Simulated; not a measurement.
**How far a parabola holds: energy against volume of rock-salt AgBr**

Rock-salt AgBr was calculated with RPBE (PAW). Numerical settings: plane-wave cutoff 520 eV, 10×10×10 k mesh, Fermi–Dirac smearing 0.01 eV, no spin polarisation, scalar-relativistic PAW data made under PBE. The cell has no free parameter but its volume, all volumes share cutoff and mesh, and the runs aren't spin-polarised. Energies are free energies at the run's smearing, counted from the lowest row; static lattice.

```
V (Å³/atom)  E (meV/atom)
-----------  ------------
25.846               4.07
26.384               0.98
26.923               0.00
27.461               0.88
27.999               3.39
28.538                  ?
```

Taking a parabola for E over the 5 complete rows: With u = V - 26.9, the rows have u = -1.0540, -0.5160, 0.0230, 0.5610, 1.0990. Least squares gives E = 0.005 - 0.4161·u + 3.2203·u². Residuals (row less fit): 0.049, -0.097, 0.003, 0.095, -0.047; standard error 0.107 (degrees of freedom: 2). The fitted curve has its minimum at V = 27.0, where E = -0.01. Its curvature is d²E/dV² = 2 × 3.2203 meV/Å⁶, so B = V0·d²E/dV² × 0.1602 = 27.8 GPa.

**Question.** What does the fit predict for E at V = 28.538, and how far is the calculated value from it?

**Answer.** u = 1.6380, so E = 0.005 - 0.4161 × 1.6380 + 3.2203 × 1.6380² = 7.964 meV/atom. The calculation gives 7.33 meV/atom, 0.634 meV/atom below the prediction (8.6 % of the range of E over all six rows, this one included). The row lies outside the fitted rows, so this is an extrapolation. From the scatter of the fitted rows alone, a prediction at this place has a standard error of 0.254 meV/atom, so the miss is 2.5 times that.

The residuals are curvature that a parabola lacks, not noise. A solid that stiffens under compression and softens on expansion lies above the parabola at the compressed end and under it at the expanded end, as this row does. A third-order Birch-Murnaghan fit to the whole scan has B0 = 27.6 GPa. Only scans are tabulated whose curvature falls smoothly with volume, and where the parabola meets the shown rows within 5 % of their range and misses the end by 0.1 meV or more.

Measured, for comparison: bulk modulus 43.8 GPa (195 K, no zero-point or thermal correction; as tabulated in Jochym and Parlinski (2001), arXiv:1301.6254). Computed less measured: bulk modulus -37 % (static lattice against 195 K; warmth softens such solids, so against a measured static lattice the shortfall would be larger still).

Note: the calculated volume is over a tenth larger than the measured one of this same rock-salt phase. RPBE binds such soft solids too weakly, which also lowers the bulk modulus.

The program is a first-principles code.
